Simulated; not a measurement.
Question: BaO (rock salt, Fm-3m) is relaxed with plane-wave PAW PBE. What lattice parameters of the conventional cell result?

Answer: a = 5.574 Å.

Question: Is it a metal or does it have a gap at this level?

Answer: A gap of 2.10 eV, direct.

Measured, for comparison: gap (eV) 4.40 [temperature not stated; as given in arXiv:2211.14644] against 2.10 (2.06 with spin–orbit coupling); a (Å) 5.540 [room temperature; 300 K; as given in Juan A. Santana, Jaron T. Krogel, Paul R. C. Kent et al., The Journal of Chemical Physics (2016), arXiv:1608.06321] against 5.574. The calculation is for a static lattice.

The PBE relaxation kept the symmetry of its start. Spin–orbit coupling is left out wherever it is not named.

Potentials: the earlier of the program's two PAW sets.
